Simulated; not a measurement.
A calculation on rock-salt LiI returned lattice constant a 5.964 Å, bulk modulus 22.7 GPa, cohesive energy 2.90 eV/atom, formation enthalpy -1.365 eV/atom.

For reference: bulk modulus 24 GPa (measured, 0 K, extrapolated to 0 K; as tabulated in Doll and Stoll (1998), arXiv:cond-mat/9801031); formation enthalpy -1.400 eV/atom (measured, 298 K, copied from a table, unchecked, no zero-point or thermal correction; as tabulated in Wang et al. (2021), doi:10.1038/s41598-021-94550-5).

Q: Which level of theory produced these numbers?
A. r²SCAN+rVV10
B. PBE0
C. revPBE
D. PBE-D3(BJ)

A: A, r²SCAN+rVV10

The others give: PBE-D3(BJ) 5.859 Å, 24.5 GPa, 2.94 eV/atom, -1.246 eV/atom; PBE0 5.982 Å, 21.0 GPa, 2.69 eV/atom, -1.346 eV/atom; revPBE 6.128 Å, 16.8 GPa, 2.46 eV/atom, -1.166 eV/atom.

Unless a cell is named, each level is at its own relaxed cell (PBE-D3(BJ) 25.14, PBE0 26.76, r²SCAN+rVV10 26.52, revPBE 28.77 Å³/atom).

Caveats: an element that serves as reference has a cell well above its measured volume (revPBE, and PBE0 for solid iodine). The program's density-functional and Hartree–Fock values are scalar-relativistic unless marked +SOC, with PAW data made under PBE.
